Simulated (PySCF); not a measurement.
# B3LYP/def2-TZVP run of CH4O (methanol)

Aim: the energy change on altering one bond length of CH4O (methanol) at B3LYP/def2-TZVP, from 2 runs. The job is set up through a Python script.

The results are computed with PySCF 2.14.0.

1 further run of the same task is left out (set aside as unsound or not needed).

**The experiment to reproduce.**

From NIST CCCBDB, for the gas: dipole moment 1.7 D.

How close the calculation comes is told below.

### Step 1. The system as given

CH4O has 6 atoms, charge 0, and is taken as a singlet. SMILES: `CO`. The coordinates come from a PBE0-D4/def2-TZVP relaxation.

Bond lengths: C1–O2 1.409 Å, C1–H3 1.090 Å, C1–H4 1.097 Å, C1–H5 1.097 Å, O2–H6 0.959 Å. Angles: C1–O2–H6 108.5°, O2–C1–H3 107.0°, O2–C1–H4 112.4°, O2–C1–H5 112.4°, H3–C1–H4 108.1°, H3–C1–H5 108.1°, H4–C1–H5 108.6°.

### Step 2. A single-point energy at B3LYP/def2-TZVP

File run.py:

```python
from pyscf import gto, dft

mol = gto.M(
    atom='''
C   -0.088400  -0.207400  -0.275700
O   -0.165000   0.316500   1.030100
H   -0.864700  -0.968400  -0.360900
H    0.878800  -0.683600  -0.479200
H   -0.272700   0.554400  -1.043400
H    0.512100   0.988500   1.129100
''',
    max_memory=1860,
    basis='def2-tzvp',
    charge=0,
    verbose=3,
)

myscf = dft.RKS(mol)
myscf.xc = 'b3lyp'
myscf.conv_tol = 1e-10
myscf.grids.level = 5
myscf.kernel()
if not myscf.converged:
    myscf = myscf.newton().run(myscf.mo_coeff, myscf.mo_occ)

etot = myscf.e_tot
print(f'total energy: {etot:.8f} hartree')
```

Launch:

```console
$ OMP_NUM_THREADS=1 python run.py
```

The log of the run:

```text
converged SCF energy = -115.775583394916
total energy: -115.77558339 hartree
```

Run time: 11 s. Hardware: 1 thread of Intel Xeon at 2.70GHz, shared host; peak memory 0.41 GiB.

### Step 3. The distorted shape, same level

File input.py:

```python
from pyscf import gto, dft

mol = gto.M(
    atom=[
    ('C', (-0.291520, -0.408990, -0.305399)),
    ('O', (-0.368120, 0.114910, 1.000401)),
    ('H', (-1.067820, -1.169990, -0.390599)),
    ('H', (0.675680, -0.885190, -0.508899)),
    ('H', (-0.475820, 0.352810, -1.073099)),
    ('H', (0.512100, 0.988500, 1.129100)),
],
    basis='def2-tzvp',
    max_memory=1860,
    verbose=4,
    charge=0,
)

calc0 = dft.RKS(mol, xc='b3lyp')
calc0.grids.level = 5
calc0.conv_tol = 1e-10
calc0.kernel()
if not calc0.converged:
    calc0 = calc0.newton().run(calc0.mo_coeff, calc0.mo_occ)

energy = calc0.e_tot
print(f'total energy: {energy:.8f} hartree')
```

Launch:

```console
$ OMP_NUM_THREADS=1 python input.py
```

The log of the run:

```text
PySCF version 2.14.0

[INPUT] num. atoms = 6
[INPUT] num. electrons = 18
[INPUT] charge = 0
[INPUT] spin (= nelec alpha-beta = 2S) = 0
[INPUT] symmetry False subgroup None
[INPUT] Mole.unit = angstrom
[INPUT] Symbol           X                Y                Z      unit          X                Y                Z       unit  Magmom
[INPUT]  1 C     -0.291520000000  -0.408990000000  -0.305399000000 AA   -0.550892959833  -0.772879087686  -0.577120468716 Bohr   0.0
[INPUT]  2 O     -0.368120000000   0.114910000000   1.000401000000 AA   -0.695645980975   0.217148428974   1.890483904741 Bohr   0.0
[INPUT]  3 H     -1.067820000000  -1.169990000000  -0.390599000000 AA   -2.017887350333  -2.210960668480  -0.738125134529 Bohr   0.0
[INPUT]  4 H      0.675680000000  -0.885190000000  -0.508899000000 AA    1.276850147846  -1.672766668204  -0.961679735065 Bohr   0.0
[INPUT]  5 H     -0.475820000000   0.352810000000  -1.073099000000 AA   -0.899169484591   0.666714274008  -2.027863214545 Bohr   0.0
[INPUT]  6 H      0.512100000000   0.988500000000   1.129100000000 AA    0.967728748390   1.867994274133   2.133689767246 Bohr   0.0

nuclear repulsion = 39.2323084842385
number of shells = 38
number of NR pGTOs = 124
number of NR cGTOs = 86
basis = def2-tzvp
ecp = {}

******** <class 'pyscf.dft.rks.RKS'> ********
method = RKS
initial guess = minao
damping factor = 0
level_shift factor = 0
DIIS = <class 'pyscf.scf.diis.CDIIS'>
diis_start_cycle = 1
diis_space = 8
diis_damp = 0
SCF conv_tol = 1e-10
SCF conv_tol_grad = None
SCF max_cycles = 50
direct_scf = True
direct_scf_tol = 1e-13
XC library pyscf.dft.libxc version 7.0.0
    S. Lehtola, C. Steigemann, M. J.T. Oliveira, and M. A.L. Marques.,  SoftwareX 7, 1–5 (2018)
XC functionals = b3lyp
    P. J. Stephens, F. J. Devlin, C. F. Chabalowski, and M. J. Frisch.,  J. Phys. Chem. 98, 11623 (1994)
radial grids:
    Treutler-Ahlrichs [JCP 102, 346 (1995); DOI:10.1063/1.469408] (M4) radial grids

becke partition: Becke, JCP 88, 2547 (1988); DOI:10.1063/1.454033
pruning grids: <function nwchem_prune>
grids dens level: 5
symmetrized grids: False
atomic radii adjust function: <function treutler_atomic_radii_adjust>
small_rho_cutoff = 0
Set gradient conv threshold to 1e-05
Initial guess from minao.
tot grids = 180120
init E= -115.627267564048
  HOMO = -0.348761310114906  LUMO = -0.0671620769463459  gap/eV = 7.66271
cycle= 1 E= -115.638342158364  delta_E= -0.0111  |g|= 0.677  |ddm|=  1.5
  HOMO = -0.10465391813743  LUMO = 0.015964989471783  gap/eV = 3.28221
cycle= 2 E= -115.368385654323  delta_E= 0.27  |g|= 1.34  |ddm|= 1.34
  HOMO = -0.275681707099377  LUMO = -0.036919955406205  gap/eV = 6.49704
cycle= 3 E= -115.733313758492  delta_E= -0.365  |g|= 0.0575  |ddm|= 0.972
  HOMO = -0.274612171636331  LUMO = -0.0313157483243884  gap/eV = 6.62043
cycle= 4 E= -115.733732601952  delta_E= -0.000419  |g|= 0.0355  |ddm|= 0.0448
  HOMO = -0.273371068897138  LUMO = -0.031323706200876  gap/eV = 6.58644
cycle= 5 E= -115.734003152739  delta_E= -0.000271  |g|= 0.00789  |ddm|= 0.0221
  HOMO = -0.274194601477635  LUMO = -0.0315894132197663  gap/eV = 6.60162
cycle= 6 E= -115.734016658509  delta_E= -1.35e-05  |g|= 0.000799  |ddm|= 0.00468
  HOMO = -0.274277484599406  LUMO = -0.0315461437321112  gap/eV = 6.60506
cycle= 7 E= -115.734016799502  delta_E= -1.41e-07  |g|= 0.000129  |ddm|= 0.000688
  HOMO = -0.274294596115073  LUMO = -0.0315674962390098  gap/eV = 6.60494
cycle= 8 E= -115.734016804176  delta_E= -4.67e-09  |g|= 2.3e-05  |ddm|= 0.000121
  HOMO = -0.274291812290947  LUMO = -0.0315647635401  gap/eV = 6.60494
cycle= 9 E= -115.734016804282  delta_E= -1.06e-10  |g|= 3.47e-06  |ddm|= 1.63e-05
  HOMO = -0.274291967084345  LUMO = -0.0315648976465184  gap/eV = 6.60494
cycle= 10 E= -115.734016804284  delta_E= -2.44e-12  |g|= 4.35e-07  |ddm|= 3.33e-06
  HOMO = -0.274292031458952  LUMO = -0.0315648623256237  gap/eV = 6.60494
Extra cycle  E= -115.734016804284  delta_E= -2.84e-14  |g|= 3.76e-07  |ddm|= 5.56e-07
converged SCF energy = -115.734016804284
total energy: -115.73401680 hartree
```

Run time: 17 s. Hardware: 1 thread of Intel Xeon at 2.70GHz, shared host; peak memory 0.41 GiB.

### Step 4. Outcome

At B3LYP/def2-TZVP:

| quantity | value |
| --- | --- |
| first shape: total energy | -115.77558 Eh |
| first shape: dipole moment | 1.68 D |
| first shape: HOMO energy | -7.64 eV |
| first shape: LUMO energy | 0.70 eV |
| first shape: HOMO–LUMO gap | 8.34 eV |
| distorted shape: total energy | -115.73402 Eh |
| distorted shape: dipole moment | 1.74 D |
| distorted shape: HOMO energy | -7.46 eV |
| distorted shape: LUMO energy | -0.86 eV |
| distorted shape: HOMO–LUMO gap | 6.60 eV |
| energy change with the O2–H6 bond stretched from 0.959 to 1.247 Å | 1.131 eV |

**Reading.** With the O2–H6 bond stretched from 0.959 to 1.247 Å the energy rises by 1.13 eV (109 kJ/mol). The first shape isn't relaxed at this level, so the change isn't measured from a minimum. Mulliken charges (first shape) run from -0.46 on O2 to +0.30 on H6. Experiment gives 1.70 D for the dipole moment (NIST CCCBDB), so the computed value is 0.02 D (1.2 %) too low.
